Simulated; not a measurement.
# The beryllium atom (singlet): density functionals in cc-pVQZ, part 2 of 2

Gaussian basis; cc-pVQZ, all electrons in the functionals, frozen cores in the correlation of double hybrids and RPA. The steps go on from the part before.

**15. wB97M-V (unrestricted)**

Input file in.yaml:

```yaml
crystal:
  periodic: [false, false, false]
  atoms:
    - {symbol: Be, position_ang: [0.000000, 0.000000, 0.000000]}
basis:
  gaussian: {orbitals: cc-pVQZ}
magnetization: {spin_polarized: true, initial_magnetization: 0}
hamiltonian: {xc: {name: wB97M-V}}
output: {orbitals: {seedname: orbitals}}
```

On the command line:

```sh
$ dft run in.yaml --threads 1 --pin off --events-out ev --progress --plain --max-ram 2393MiB
```

Output:

```text
Functional definition: wB97M-V
  name "wB97M-V"
  cite "Mardirossian & Head-Gordon, J. Chem. Phys. 144, 214110 (2016) doi:10.1063/1.4952647"
  cite "Becke, J. Chem. Phys. 107, 8554 (1997) doi:10.1063/1.475007"
  cite "Vydrov & Van Voorhis, J. Chem. Phys. 133, 244103 (2010) doi:10.1063/1.3521275"
  # Of w^i u^j: cxij and so on, Table III.
  parameter omega = 0.3/bohr
  parameter cx = 0.15
  parameter cx01 = 1.007
  parameter cx10 = 0.259
  parameter css00 = 0.443
  parameter css04 = -1.437
  parameter css10 = -4.535
  parameter css20 = -3.390
  parameter css43 = 4.278
  parameter cos00 = 1.000
  parameter cos10 = 1.358
  parameter cos20 = 2.924
  parameter cos21 = -8.812
  parameter cos60 = -1.390
  parameter cos61 = 9.142
  parameter b = 6.0
  parameter c = 0.01
  gx(w, u) = 1 - cx + cx01*u + cx10*w
  gss(w, u) = css00 + css04*u^4 + css10*w + css20*w^2 + css43*w^4*u^3
  gos(w, u) = cos00 + cos10*w + (cos20 + cos21*u)*w^2 + (cos60 + cos61*u)*w^6
  exchange = spin_sum(e_x_unif_sr(omega)*gx(b97_w, b97_u_x)) + cx*exact_x_sr(omega) + exact_x_lr(omega)
  correlation = spin_sum(e_c_pw_mod_same_spin*gss(b97_w, b97_u_same))
      + integral(e_c_pw_mod_opposite_spin*gos(b97_w_opposite, b97_u_opposite)) + vv10(b, c)
189 factors; their error is unknown
62 factors; integrals over basis functions are off by at most 1.2e-4 eV
mean field evaluation 1: about -398.9787 eV, gradient 1.7e-1 eV
mean field evaluation 2: about -398.9788 eV, gradient 1.7e-1 eV
mean field evaluation 4: about -398.9724 eV, gradient 2.7e-2 eV
mean field evaluation 8: about -398.9724 eV, gradient 1.7e-5 eV
mean field -398.97243690 eV, -14.6619666228 hartree, gradient 1.8e-5 eV, S^2 0.000000; 0 other end points of the search recorded, 0 dependent functions left out
reference -398.97246847 eV, -14.6619677829 hartree; 2, 2 occupied and 53, 53 virtual orbitals, 189 factors
Total energy: -398.97246847 eV, -14.6619677829 hartree
```

Wall time 0.99 s (1 thread of Intel Xeon Platinum 8259CL at 2.50GHz, shared host).

From the report: ⟨S²⟩ of the determinant 0.000 (pure singlet: 0.00).

**16. HSE06 (unrestricted)**

Edit in.yaml of step 15 so:

```diff
@@ -7,3 +7,2 @@
 magnetization: {spin_polarized: true, initial_magnetization: 0}
-hamiltonian: {xc: {name: wB97M-V}}
-output: {orbitals: {seedname: orbitals}}
+hamiltonian: {xc: {name: HSE06}}
```

Launched as before.

Output:

```text
Functional definition: HSE06
  name "HSE06"
  cite "Heyd, Scuseria & Ernzerhof, J. Chem. Phys. 118, 8207 (2003) doi:10.1063/1.1564060"
  cite "Krukau, Vydrov, Izmaylov & Scuseria, J. Chem. Phys. 125, 224106 (2006) doi:10.1063/1.2404663"
  cite "Heyd & Scuseria, J. Chem. Phys. 120, 7274 (2004) doi:10.1063/1.1668634"
  cite "Ernzerhof & Perdew, J. Chem. Phys. 109, 3313 (1998) doi:10.1063/1.476928"
  cite "Perdew, Burke & Ernzerhof, Phys. Rev. Lett. 77, 3865 (1996) doi:10.1103/PhysRevLett.77.3865"
  parent pbe
  parameter a = 0.25
  parameter omega = 0.11/bohr
  # The whole range is PBE's own exchange, as in plane waves. The composition of these papers is wPBEh.
  exchange = pbe_x - a*pbe_x_sr(omega) + a*exact_x_sr(omega)
  correlation = pbe_c
189 factors; their error is unknown
14 factors; integrals over basis functions are off by at most 4.8e-5 eV
mean field evaluation 1: about -398.2303 eV, gradient 1.3e-1 eV
mean field evaluation 2: about -398.2300 eV, gradient 1.3e-1 eV
mean field evaluation 4: about -398.2244 eV, gradient 2.5e-2 eV
mean field evaluation 8: about -398.2244 eV, gradient 5.0e-6 eV
mean field -398.22440154 eV, -14.6344768303 hartree, gradient 5.1e-6 eV, S^2 0.000000; 1 other end points of the search recorded, 0 dependent functions left out
reference -398.22442815 eV, -14.6344778084 hartree; 2, 2 occupied and 53, 53 virtual orbitals, 189 factors
Total energy: -398.22442815 eV, -14.6344778084 hartree
```

Run time: 0.54 s. Hardware: 1 thread of Intel Xeon Platinum 8259CL at 2.50GHz, shared host.

From the report: ⟨S²⟩ of the determinant 0.000 (pure singlet: 0.00).

**17. B2PLYP (unrestricted)**

Edit in.yaml of step 16 so:

```diff
@@ -7,2 +7,3 @@
 magnetization: {spin_polarized: true, initial_magnetization: 0}
-hamiltonian: {xc: {name: HSE06}}
+hamiltonian: {xc: {name: B2PLYP}}
+correlation: {electrons: outside_noble_gas}
```

Launched as before.

Output:

```text
Functional definition: B2PLYP
  name "B2PLYP"
  cite "Grimme, J. Chem. Phys. 124, 034108 (2006) doi:10.1063/1.2148954"
  cite "Becke, Phys. Rev. A 38, 3098 (1988) doi:10.1103/PhysRevA.38.3098"
  cite "Lee, Yang & Parr, Phys. Rev. B 37, 785 (1988) doi:10.1103/PhysRevB.37.785"
  parameter a = 0.53
  parameter c = 0.27
  exchange = (1 - a)*b88_x + a*exact_x
  correlation = (1 - c)*lyp_c + c*(mp2_os + mp2_ss)
338 factors; integrals over basis functions are off by at most 1.2e-4 eV
mean field evaluation 1: about -398.3267 eV, gradient 1.1e-1 eV
mean field evaluation 2: about -398.3268 eV, gradient 1.1e-1 eV
mean field evaluation 4: about -398.3269 eV, gradient 1.5e-4 eV
mean field evaluation 8: about -398.3269 eV, gradient 1.1e-6 eV
mean field evaluation 16: about -398.1556 eV, gradient 1.2e0 eV
mean field -398.32685720 eV, -14.6382420065 hartree, gradient 1.1e-6 eV, S^2 0.000000; 2 other end points of the search recorded, 0 dependent functions left out
1 core orbitals not correlated: weight in the atoms' cores, before any rotation towards them, 1.000 or more for the frozen orbitals, at most 0.000 for the correlated occupied ones
reference -398.32695396 eV, -14.6382455624 hartree; 1, 1 occupied and 53, 53 virtual orbitals, 338 factors
second order -1.09439607 eV of doubles, -0.00000000 eV of singles
Total energy: -398.62244090 eV, -14.6491045071 hartree
```

It took 0.72 s on 1 thread of Intel Xeon Platinum 8259CL at 2.50GHz, shared host.

From the report: ⟨S²⟩ of the determinant 0.000 (pure singlet: 0.00).

**18. PBE-QIDH (unrestricted)**

Edit in.yaml of step 17 so:

```diff
@@ -7,3 +7,3 @@
 magnetization: {spin_polarized: true, initial_magnetization: 0}
-hamiltonian: {xc: {name: B2PLYP}}
+hamiltonian: {xc: {name: PBE-QIDH}}
 correlation: {electrons: outside_noble_gas}
```

Launched as before.

Output:

```text
Functional definition: PBE-QIDH
  name "PBE-QIDH"
  cite "Brémond, Sancho-García, Pérez-Jiménez & Adamo, J. Chem. Phys. 141, 031101 (2014) doi:10.1063/1.4890314"
  cite "Perdew, Burke & Ernzerhof, Phys. Rev. Lett. 77, 3865 (1996) doi:10.1103/PhysRevLett.77.3865"
  parameter a = 3^(-1/3)
  parameter c = 1/3
  exchange = (1 - a)*pbe_x + a*exact_x
  correlation = (1 - c)*pbe_c + c*(mp2_os + mp2_ss)
338 factors; integrals over basis functions are off by at most 1.2e-4 eV
mean field evaluation 1: about -397.8493 eV, gradient 9.9e-2 eV
mean field evaluation 2: about -397.8491 eV, gradient 1.0e-1 eV
mean field evaluation 4: about -397.8493 eV, gradient 2.1e-3 eV
mean field evaluation 8: about -397.8493 eV, gradient 8.8e-7 eV
mean field evaluation 16: about -397.8490 eV, gradient 2.7e-2 eV
mean field evaluation 32: about -397.8490 eV, gradient 2.7e-2 eV
mean field -397.84925138 eV, -14.6206903162 hartree, gradient 8.1e-7 eV, S^2 0.000000; 4 other end points of the search recorded, 0 dependent functions left out
1 core orbitals not correlated: weight in the atoms' cores, before any rotation towards them, 1.000 or more for the frozen orbitals, at most 0.000 for the correlated occupied ones
reference -397.84925957 eV, -14.6206906171 hartree; 1, 1 occupied and 53, 53 virtual orbitals, 338 factors
second order -0.97082116 eV of doubles, -0.00000000 eV of singles
Total energy: -398.17286662 eV, -14.6325829570 hartree
```

Run time: 1.2 s. Hardware: 1 thread of Intel Xeon Platinum 8259CL at 2.50GHz, shared host.

From the report: ⟨S²⟩ of the determinant 0.000 (pure singlet: 0.00).

**19. RPA-PBE**

Input file in.yaml:

```yaml
crystal:
  periodic: [false, false, false]
  atoms:
    - {symbol: Be, position_ang: [0.000000, 0.000000, 0.000000]}
basis:
  gaussian: {orbitals: cc-pVQZ}
magnetization: {spin_polarized: true, initial_magnetization: 0}
hamiltonian: {xc: {name: PBE}}
correlation: {method: rpa, electrons: outside_noble_gas}
```

Same command.

Output:

```text
Functional definition: PBE
  name "PBE"
  cite "Perdew, Burke & Ernzerhof, Phys. Rev. Lett. 77, 3865 (1996) doi:10.1103/PhysRevLett.77.3865"
  parent pbe
  parameter kappa = 0.804
  parameter beta = 0.06672455060314922
  exchange = pbe_x(kappa = kappa, mu = beta*pi^2/3)
  correlation = pbe_c(beta = beta)
338 factors; integrals over basis functions are off by at most 1.2e-4 eV
mean field evaluation 1: about -398.0743 eV, gradient 2.6e-1 eV
mean field evaluation 2: about -398.0741 eV, gradient 2.5e-1 eV
mean field evaluation 4: about -398.0745 eV, gradient 1.1e-2 eV
mean field evaluation 8: about -398.0745 eV, gradient 4.6e-6 eV
mean field evaluation 16: about -397.0312 eV, gradient 4.1e0 eV
mean field -398.07452043 eV, -14.6289688011 hartree, gradient 4.5e-6 eV, S^2 0.000000; 2 other end points of the search recorded, 0 dependent functions left out
1 core orbitals not correlated: weight in the atoms' cores, before any rotation towards them, 1.000 or more for the frozen orbitals, at most 0.000 for the correlated occupied ones
reference -396.50624714 eV, -14.5713358208 hartree; 1, 1 occupied and 53, 53 virtual orbitals, 338 factors
Total energy: -398.83460965 eV, -14.6569015647 hartree
```

Run time: 0.72 s. Hardware: 1 thread of Intel Xeon Platinum 8259CL at 2.50GHz, shared host.

From the report: ⟨S²⟩ of the determinant 0.000 (pure singlet: 0.00).

**20. Side by side**

```
functional  energy (eV)   ⟨S²⟩    time
     SPW92    -393.0894  0.000  0.18 s
       PBE    -398.0745  0.000  0.36 s
      BLYP    -398.9295  0.000  0.36 s
    revPBE    -399.0113  0.000  0.39 s
    r2SCAN    -398.6080  0.000   1.2 s
    B97M-V    -399.7052  0.000  0.81 s
      PBE0    -398.2689  0.000  0.39 s
     B3LYP    -399.2626  0.000  0.39 s
   r2SCANh    -398.6269  0.000   1.2 s
   r2SCAN0    -398.6558  0.000   1.3 s
     BHLYP    -399.0193  0.000  0.48 s
 CAM-B3LYP    -398.6362  0.000  0.48 s
   wB97X-V    -398.9873  0.000   1.1 s
   wB97M-V    -398.9725  0.000  0.99 s
     HSE06    -398.2244  0.000  0.54 s
    B2PLYP    -398.6224  0.000  0.72 s
  PBE-QIDH    -398.1729  0.000   1.2 s
   RPA-PBE    -398.8346  0.000  0.72 s
```

Orbital levels of the runs that wrote orbitals: PBE HOMO -5.61, LUMO -2.01 eV; PBE0 HOMO -6.49, LUMO -1.21 eV; wB97M-V HOMO -8.32, LUMO 0.48 eV.

**21. What came out**

What follows sums up all 2 parts.

| quantity | value |
| --- | --- |
| spread of total energies | 6.6 eV |
| quickest, slowest | SPW92 0.18 s, r2SCAN0 1.3 s |

In words: Total energies of different functionals can't be ranked; only differences within one functional count. These atomic energies are the zero for atomisation energies at the same level.
